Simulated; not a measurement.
**SiNH4+ (triplet): one geometry, many settings**

Aim: run SiNH4+ (triplet) at one geometry under a spread of methods and options, and see what each costs and gives.

Computed with an electronic-structure code, Gaussian basis. Level: the settings change from run to run.

21 further runs of the same task are left out: 1 for a known fault of the program, 11 that didn't finish, 9 set aside as unsound or not needed.

## (1) The geometry

The geometry is a PBE0/def2-TZVP stationary point (not a proven minimum) of the parent state, kept for this charge and spin.

6 atoms, charge 1, spin multiplicity 3.

Atoms are counted from 1 here; the program's logs count them from 0.

Bond lengths: Si1–N2 1.725 Å, Si1–H3 1.493 Å, Si1–H4 1.493 Å, N2–H5 1.008 Å, N2–H6 1.008 Å. Angles: N2–Si1–H3 107.3°, N2–Si1–H4 107.3°, H3–Si1–H4 110.5°, Si1–N2–H5 119.9°, Si1–N2–H6 119.9°, H5–N2–H6 110.9°.

## (2) HF/cc-pVDZ

Input file in.yaml:

```yaml
crystal:
  periodic: [false, false, false]
  atoms:
    - {symbol: Si, position_ang: [-0.090650, 0.000000, 0.595316]}
    - {symbol: N, position_ang: [0.112778, 0.000000, -1.117785]}
    - {symbol: H, position_ang: [0.579153, -1.226824, 1.121000]}
    - {symbol: H, position_ang: [0.579153, 1.226824, 1.121000]}
    - {symbol: H, position_ang: [-0.099805, -0.830073, -1.648445]}
    - {symbol: H, position_ang: [-0.099805, 0.830073, -1.648445]}
basis:
  gaussian: {orbitals: cc-pVDZ, point_charges: [{charge: -0.50, position_ang: [3.802, 0.399, -0.763]}]}
total_charge: 1
magnetization: {spin_polarized: true, initial_magnetization: 2}
hamiltonian: {xc: hf}
scf: {lower_state_search: off}
output: {orbitals: {seedname: orbitals}}
```

Launch:

```bash
> dft run in.yaml --threads 1 --pin off --events-out ev --progress --plain --max-ram 2393MiB
```

Output:

```text
Functional definition: HF
  name "HF"
  cite "Fock, Z. Phys. 61, 126 (1930) doi:10.1007/BF01340294"
  parent pbe
  exchange = exact_x
  correlation = 0
these checks for a lower state are left out or cut short: stability, starts, cluster_reference, orbital_swaps, neighbouring_geometries, increment
493 factors; integrals over basis functions are off by at most 8.9e-4 eV
mean field evaluation 1: about -9389.9467 eV, gradient 3.8e1 eV
mean field evaluation 2: about -9389.9486 eV, gradient 3.8e1 eV
mean field evaluation 4: about -9398.5688 eV, gradient 1.1e1 eV
mean field evaluation 8: about -9399.5089 eV, gradient 1.0e-1 eV
mean field -9399.50854203 eV, -345.4255677041 hartree, gradient 2.9e-6 eV, S^2 2.010724; 0 other end points of the search recorded, 0 dependent functions left out
reference -9399.50854203 eV, -345.4255677041 hartree; 13, 11 occupied and 39, 41 virtual orbitals, 493 factors
Total energy: -9399.50854203 eV, -345.4255677041 hartree
Checks for a lower state left out: stability, starts, cluster_reference, orbital_swaps, neighbouring_geometries, increment
```

Run time: 0.3 s. Hardware: 1 thread of Arm Neoverse V1, shared host.

From the report: ⟨S²⟩ of the determinant 2.011 (pure triplet: 2.00).

## (3) MP2 on ROHF/cc-pVDZ

in.yaml: that of step 2 with these lines changed.

```diff
@@ -10,7 +10,6 @@
 basis:
-  gaussian: {orbitals: cc-pVDZ, point_charges: [{charge: -0.50, position_ang: [3.802, 0.399, -0.763]}]}
+  gaussian: {orbitals: cc-pVDZ}
 total_charge: 1
-magnetization: {spin_polarized: true, initial_magnetization: 2}
-hamiltonian: {xc: hf}
-scf: {lower_state_search: off}
-output: {orbitals: {seedname: orbitals}}
+magnetization: {spin_polarized: false, initial_magnetization: 2}
+correlation: {method: mp2, electrons: all}
+scf: {lower_state_search: light}
```

Launched as before.

Output:

```text
Functional definition: HF
  name "HF"
  cite "Fock, Z. Phys. 61, 126 (1930) doi:10.1007/BF01340294"
  parent pbe
  exchange = exact_x
  correlation = 0
493 factors; integrals over basis functions are off by at most 9.5e-4 eV
mean field evaluation 1: about -9388.1306 eV, gradient 5.3e1 eV
mean field evaluation 2: about -9388.1324 eV, gradient 5.3e1 eV
mean field evaluation 4: about -9396.7138 eV, gradient 1.5e1 eV
mean field evaluation 8: about -9397.5811 eV, gradient 8.1e-2 eV
mean field evaluation 16: about -9394.9159 eV, gradient 2.2e-1 eV
mean field evaluation 32: about -9394.9916 eV, gradient 7.1e-1 eV
mean field evaluation 64: about -9397.5812 eV, gradient 3.0e-6 eV
mean field -9397.58115014 eV, -345.3547373582 hartree, gradient 3.0e-6 eV, S^2 2.000000; 5 other end points of the search recorded, 0 dependent functions left out
reference -9397.58115014 eV, -345.3547373582 hartree; 13, 11 occupied and 39, 41 virtual orbitals, 493 factors
second order -6.03597099 eV of doubles, -0.09251951 eV of singles
Total energy: -9403.70964063 eV, -345.5799552299 hartree
```

It took 1.3 s on 1 thread of Arm Neoverse V1, shared host.

## (4) HF/cc-pVDZ

in.yaml: that of step 3 with these lines changed.

```diff
@@ -10,6 +10,6 @@
 basis:
-  gaussian: {orbitals: cc-pVDZ}
+  gaussian: {orbitals: cc-pVDZ, fitting: {mean_field: def2-universal-jkfit}}
 total_charge: 1
 magnetization: {spin_polarized: false, initial_magnetization: 2}
-correlation: {method: mp2, electrons: all}
-scf: {lower_state_search: light}
+hamiltonian: {xc: hf}
+output: {orbitals: {seedname: orbitals}}
```

Launched as before.

Output:

```text
Functional definition: HF
  name "HF"
  cite "Fock, Z. Phys. 61, 126 (1930) doi:10.1007/BF01340294"
  parent pbe
  exchange = exact_x
  correlation = 0
277 factors; integrals over basis functions are off by at most 3.6e-1 eV
mean field evaluation 1: about -9388.1322 eV, gradient 5.3e1 eV
mean field evaluation 2: about -9388.5144 eV, gradient 5.5e1 eV
mean field evaluation 4: about -9397.5500 eV, gradient 2.4e0 eV
mean field evaluation 8: about -9397.5810 eV, gradient 1.9e-5 eV
mean field evaluation 16: about -9394.9907 eV, gradient 7.1e-1 eV
mean field evaluation 32: about -9393.7853 eV, gradient 6.5e0 eV
mean field -9397.58101276 eV, -345.3547323099 hartree, gradient 1.9e-5 eV, S^2 2.000000; 2 other end points of the search recorded, 0 dependent functions left out
reference -9397.58101276 eV, -345.3547323099 hartree; 13, 11 occupied and 39, 41 virtual orbitals, 277 factors
Total energy: -9397.58101276 eV, -345.3547323099 hartree
```

It took 0.51 s on 1 thread of Arm Neoverse V1, shared host.

## (5) CCSD(T)/cc-pVDZ

in.yaml: that of step 4 with these lines changed.

```diff
@@ -10,6 +10,7 @@
 basis:
-  gaussian: {orbitals: cc-pVDZ, fitting: {mean_field: def2-universal-jkfit}}
+  gaussian: {orbitals: cc-pVDZ}
 total_charge: 1
 magnetization: {spin_polarized: false, initial_magnetization: 2}
-hamiltonian: {xc: hf}
-output: {orbitals: {seedname: orbitals}}
+hamiltonian: {xc: {name: PBE0}}
+correlation: {method: ccsd_t, electrons: outside_noble_gas}
+scf: {lower_state_search: off}
```

Launched as before.

Output:

```text
Functional definition: PBE0
  name "PBE0"
  cite "Adamo & Barone, J. Chem. Phys. 110, 6158 (1999) doi:10.1063/1.478522"
  cite "Perdew, Burke & Ernzerhof, Phys. Rev. Lett. 77, 3865 (1996) doi:10.1103/PhysRevLett.77.3865"
  parent pbe
  parameter a = 0.25
  parameter kappa = 0.804
  parameter beta = 0.06672455060314922
  exchange = (1 - a)*pbe_x(kappa = kappa, mu = beta*pi^2/3) + a*exact_x
  correlation = pbe_c(beta = beta)
these checks for a lower state are left out or cut short: stability, starts, cluster_reference, orbital_swaps, neighbouring_geometries, increment
493 factors; integrals over basis functions are off by at most 9.5e-4 eV
mean field evaluation 1: about -9400.1825 eV, gradient 8.1e1 eV
mean field evaluation 2: about -9400.3057 eV, gradient 8.1e1 eV
mean field evaluation 4: about -9411.0129 eV, gradient 3.2e1 eV
mean field evaluation 8: about -9411.3004 eV, gradient 3.3e1 eV
mean field evaluation 16: about -9416.1191 eV, gradient 1.4e-3 eV
mean field -9416.11906020 eV, -346.0359929877 hartree, gradient 6.1e-6 eV, S^2 2.000000; 0 other end points of the search recorded, 0 dependent functions left out
6 core orbitals not correlated: weight in the atoms' cores, before any rotation towards them, 1.000 or more for the frozen orbitals, at most 0.000 for the correlated occupied ones
reference -9397.33140685 eV, -345.3455594616 hartree; 7, 5 occupied and 39, 41 virtual orbitals, 493 factors
second order -5.93283956 eV of doubles, -0.24161635 eV of singles
cycle   1  -6.82656360 eV  change   -6.5e-1 eV  update   5.2e-2
cycle   2  -7.04740982 eV  change   -2.2e-1 eV  update   1.7e-2
cycle   3  -7.06393438 eV  change   -1.7e-2 eV  update   5.3e-3
cycle   4  -7.06599444 eV  change   -2.1e-3 eV  update   2.4e-3
cycle   5  -7.06638942 eV  change   -3.9e-4 eV  update   9.1e-4
cycle   6  -7.06648767 eV  change   -9.8e-5 eV  update   3.4e-4
cycle   7  -7.06656068 eV  change   -7.3e-5 eV  update   1.3e-4
cycle   8  -7.06659011 eV  change   -2.9e-5 eV  update   6.7e-5
cycle   9  -7.06658315 eV  change    7.0e-6 eV  update   4.0e-5
cycle  10  -7.06658317 eV  change   -2.0e-8 eV  update   2.3e-5
cycle  11  -7.06658364 eV  change   -4.7e-7 eV  update   1.2e-5
perturbative correction -0.13622752 eV, -0.0050062690 hartree
Total energy: -9404.53421801 eV, -345.6102578895 hartree
Checks for a lower state left out: stability, starts, cluster_reference, orbital_swaps, neighbouring_geometries, increment
```

It took 2.1 s on 1 thread of Arm Neoverse V1, shared host.

From the report: correlation -7.2028 eV; T1 0.016; largest double amplitude 0.03. The orbitals are Kohn-Sham ones, so correlation energy and T1 don't compare with those on Hartree-Fock orbitals.

## (6) BCCD(T) on ROHF/6-31G

in.yaml: that of step 5 with these lines changed.

```diff
@@ -10,7 +10,6 @@
 basis:
-  gaussian: {orbitals: cc-pVDZ}
+  gaussian: {orbitals: 6-31G}
 total_charge: 1
 magnetization: {spin_polarized: false, initial_magnetization: 2}
-hamiltonian: {xc: {name: PBE0}}
-correlation: {method: ccsd_t, electrons: outside_noble_gas}
-scf: {lower_state_search: off}
+correlation: {method: bccd_t, electrons: valence}
+output: {forces: true}
```

Launched as before.

Output:

```text
Functional definition: HF
  name "HF"
  cite "Fock, Z. Phys. 61, 126 (1930) doi:10.1007/BF01340294"
  parent pbe
  exchange = exact_x
  correlation = 0
400 factors; integrals over basis functions are off by at most 2.4e-4 eV
mean field evaluation 1: about -9386.1024 eV, gradient 5.2e1 eV
mean field evaluation 2: about -9386.1066 eV, gradient 5.2e1 eV
mean field evaluation 4: about -9394.5761 eV, gradient 1.5e1 eV
mean field evaluation 8: about -9395.3530 eV, gradient 2.1e-1 eV
mean field evaluation 16: about -9395.3207 eV, gradient 2.5e0 eV
mean field evaluation 32: about -9392.4846 eV, gradient 2.3e-3 eV
mean field evaluation 64: about -9392.4840 eV, gradient 1.5e-4 eV
mean field evaluation 96: about -9389.3702 eV, gradient 3.0e1 eV
mean field evaluation 128: about -9389.7146 eV, gradient 4.5e-4 eV
mean field evaluation 160: about -9388.1037 eV, gradient 8.3e-5 eV
mean field evaluation 192: about -9386.4425 eV, gradient 2.8e0 eV
mean field evaluation 224: about -9384.7870 eV, gradient 3.1e0 eV
mean field evaluation 256: about -9384.0968 eV, gradient 1.6e0 eV
mean field evaluation 288: about -9389.8290 eV, gradient 3.4e0 eV
mean field -9395.35334804 eV, -345.2728671412 hartree, gradient 2.5e-6 eV, S^2 2.000000; 7 other end points of the search recorded, 0 dependent functions left out
mean field evaluation 320: about -9387.8317 eV, gradient 3.8e1 eV
determinant -9395.35334804 eV, -345.2728671412 hartree, with singles and doubles -9399.47901738 eV, -345.4244826929 hartree
determinant -9392.53208726 eV, -345.1691877200 hartree, with singles and doubles -9397.45556803 eV, -345.3501223009 hartree
determinant -9392.52689331 eV, -345.1689968459 hartree, with singles and doubles -9397.43027583 eV, -345.3491928299 hartree
determinant -9392.48399469 eV, -345.1674203507 hartree, with singles and doubles -9397.53436117 eV, -345.3530178954 hartree
6 core orbitals not correlated: weight in the atoms' cores, before any rotation towards them, 1.000 or more for the frozen orbitals, at most 0.000 for the correlated occupied ones
reference -9395.35334804 eV, -345.2728671412 hartree; 7, 5 occupied and 17, 19 virtual orbitals, 400 factors
second order -3.30983925 eV of doubles, -0.03724512 eV of singles
cycle   1  -4.12443803 eV  change    1.2e-3 eV  update   3.1e-3
cycle   2  -4.12381597 eV  change    6.2e-4 eV  update   1.2e-3
cycle   3  -4.12354612 eV  change    2.7e-4 eV  update   6.7e-4
cycle   4  -4.12353697 eV  change    9.1e-6 eV  update   1.7e-4
cycle   5  -4.12354793 eV  change   -1.1e-5 eV  update   8.8e-5
cycle   6  -4.12354345 eV  change    4.5e-6 eV  update   5.1e-5
cycle   7  -4.12355067 eV  change   -7.2e-6 eV  update   2.3e-5
cycle   8  -4.12355325 eV  change   -2.6e-6 eV  update   1.1e-5
cycle   9  -4.12355292 eV  change    3.3e-7 eV  update   3.8e-6
cycle  10  -4.12355299 eV  change   -6.7e-8 eV  update   1.5e-6
perturbative correction -0.05098533 eV, -0.0018736764 hartree
the calculation of the forces begins
Total energy: -9399.52788636 eV, -345.4262785948 hartree
Atom 0 at    -0.090650     0.000000     0.595316 Å, force    -0.381458    -0.000000     7.073319 eV/Å
Atom 1 at     0.112778     0.000000    -1.117785 Å, force    -0.604431     0.000000    -5.020070 eV/Å
Atom 2 at     0.579153    -1.226824     1.121000 Å, force    -0.003028    -0.285668    -0.140654 eV/Å
Atom 3 at     0.579153     1.226824     1.121000 Å, force    -0.003028     0.285668    -0.140654 eV/Å
Atom 4 at    -0.099805    -0.830073    -1.648445 Å, force     0.495973    -1.017143    -0.885970 eV/Å
Atom 5 at    -0.099805     0.830073    -1.648445 Å, force     0.495973     1.017143    -0.885970 eV/Å
Dipole moment:    -0.101575     0.000000    -0.788855 e Å
```

Run time: 2.5 s. Hardware: 1 thread of Arm Neoverse V1, shared host.

From the report: correlation -4.1745 eV; largest double amplitude 0.04.

## (7) CCSDT(Q)/B/STO-3G

in.yaml: that of step 6 with these lines changed.

```diff
@@ -10,6 +10,8 @@
 basis:
-  gaussian: {orbitals: 6-31G}
+  gaussian: {orbitals: STO-3G, fitting: {mean_field: def2-universal-jkfit}}
 total_charge: 1
 magnetization: {spin_polarized: false, initial_magnetization: 2}
-correlation: {method: bccd_t, electrons: valence}
+hamiltonian: {xc: {name: r2SCAN}}
+correlation: {method: ccsdt_q_b, electrons: valence}
+scf: {omitted_lower_state_checks: [cluster_reference]}
 output: {forces: true}
```

Same command.

Output:

```text
Functional definition: r2SCAN
  name "r2SCAN"
  cite "Furness, Kaplan, Ning, Perdew & Sun, J. Phys. Chem. Lett. 11, 8208 (2020) doi:10.1021/acs.jpclett.0c02405"
  cite "Furness, Kaplan, Ning, Perdew & Sun, J. Phys. Chem. Lett. 11, 9248 (2020) doi:10.1021/acs.jpclett.0c03077"
  parent r2scan
  parameter k0 = 0.174
  parameter k1 = 0.065
  parameter a1 = 4.9479
  exchange = r2scan_x(k0 = k0, k1 = k1, a1 = a1)
  correlation = r2scan_c
these checks for a lower state are left out or cut short: cluster_reference
277 factors; integrals over basis functions are off by at most 7.5e-3 eV
mean field evaluation 1: about -9302.1801 eV, gradient 3.9e1 eV
mean field evaluation 2: about -9302.1817 eV, gradient 3.9e1 eV
mean field evaluation 4: about -9309.3938 eV, gradient 1.8e1 eV
mean field evaluation 8: about -9305.4159 eV, gradient 2.4e1 eV
mean field evaluation 16: about -9310.5189 eV, gradient 2.1e-6 eV
mean field evaluation 32: about -9308.0958 eV, gradient 2.3e-2 eV
mean field evaluation 64: about -9302.0239 eV, gradient 2.1e1 eV
mean field -9310.51893499 eV, -342.1552599646 hartree, gradient 2.1e-6 eV, S^2 2.000000; 5 other end points of the search recorded, 0 dependent functions left out
6 core orbitals not correlated: weight in the atoms' cores, before any rotation towards them, 0.999 or more for the frozen orbitals, at most 0.000 for the correlated occupied ones
reference -9289.60816555 eV, -341.3868033614 hartree; 7, 5 occupied and 5, 7 virtual orbitals, 277 factors
second order -1.77997376 eV of doubles, -0.08757181 eV of singles
cycle   1  -2.36038827 eV  change   -4.9e-1 eV  update   5.7e-2
cycle   2  -2.65682532 eV  change   -3.0e-1 eV  update   2.5e-2
cycle   3  -2.67601715 eV  change   -1.9e-2 eV  update   6.8e-3
cycle   4  -2.68323485 eV  change   -7.2e-3 eV  update   3.4e-3
cycle   5  -2.68441646 eV  change   -1.2e-3 eV  update   1.3e-3
cycle   6  -2.68445392 eV  change   -3.7e-5 eV  update   4.6e-4
cycle   7  -2.68454333 eV  change   -8.9e-5 eV  update   2.1e-4
cycle   8  -2.68457461 eV  change   -3.1e-5 eV  update   1.0e-4
cycle   9  -2.68453482 eV  change    4.0e-5 eV  update   5.2e-5
cycle  10  -2.68453486 eV  change   -4.2e-8 eV  update   2.4e-5
cycle  11  -2.68453669 eV  change   -1.8e-6 eV  update   1.3e-5
cycle  12  -2.68453867 eV  change   -2.0e-6 eV  update   4.9e-6
cycle  13  -2.68453981 eV  change   -1.1e-6 eV  update   2.2e-6
cycle  14  -2.68453888 eV  change    9.3e-7 eV  update   9.6e-7
cycle  15  -2.68453832 eV  change    5.6e-7 eV  update   4.4e-7
perturbative correction -0.00040073 eV, -0.0000147264 hartree
the calculation of the forces begins
Total energy: -9292.29310460 eV, -341.4854730516 hartree
Atom 0 at    -0.090650     0.000000     0.595316 Å, force    -0.018187     0.000000     7.117788 eV/Å
Atom 1 at     0.112778     0.000000    -1.117785 Å, force     0.915483     0.000000    -1.440706 eV/Å
Atom 2 at     0.579153    -1.226824     1.121000 Å, force    -0.289569     0.629550    -0.675876 eV/Å
Atom 3 at     0.579153     1.226824     1.121000 Å, force    -0.289569    -0.629550    -0.675876 eV/Å
Atom 4 at    -0.099805    -0.830073    -1.648445 Å, force    -0.159079    -2.807144    -2.162665 eV/Å
Atom 5 at    -0.099805     0.830073    -1.648445 Å, force    -0.159079     2.807144    -2.162665 eV/Å
Dipole moment:    -0.164673     0.000000    -0.720060 e Å
Checks for a lower state left out: cluster_reference
```

Run time: 17 s. Hardware: 1 thread of Arm Neoverse V1, shared host; peak memory 0.26 GiB.

From the report: correlation -2.6849 eV; T1 0.014; largest double amplitude 0.05. The orbitals are Kohn-Sham ones, so correlation energy and T1 don't compare with those on Hartree-Fock orbitals.

## (8) The runs in one table

Where basis and cores are those of an earlier UCCSDT(Q)/cc-pVDZ run (-9404.6121 eV), and the state is the same kind, the miss against it is given.

```csv
level,correlated,functions,energy (eV),from UCCSDT(Q) (meV),time
HF/cc-pVDZ (beside a point charge),,52,-9399.5085,,0.3 s
MP2 on ROHF/cc-pVDZ,all,52,-9403.7096,,1.3 s
HF/cc-pVDZ,,52,-9397.5810,7031.0,0.51 s
CCSD(T)/cc-pVDZ (on PBE0 orbitals),outside noble gas,52,-9404.5342,77.8,2.1 s
BCCD(T) on ROHF/6-31G,valence,30,-9399.5279,,2.5 s
CCSDT(Q)/B/STO-3G (on r2SCAN orbitals),valence,18,-9292.2931,,17 s
```

## (9) Summary of results

| quantity | value |
| --- | --- |
| runs | 6 |
| quickest | HF/cc-pVDZ (beside a point charge), 0.3 s |
| slowest | CCSDT(Q)/B/STO-3G (on r2SCAN orbitals), 17 s |

What this shows: Total energies in different bases, with other cores or another treatment of relativity can't be set against each other. CCSDT(Q)/B/STO-3G (on r2SCAN orbitals) took 57 times as long as HF/cc-pVDZ (beside a point charge); the jobs differ in more than the method. Hartree-Fock, CASSCF and CASCI lack dynamic correlation by design. Cores frozen from Kohn-Sham orbitals shift the total energy.
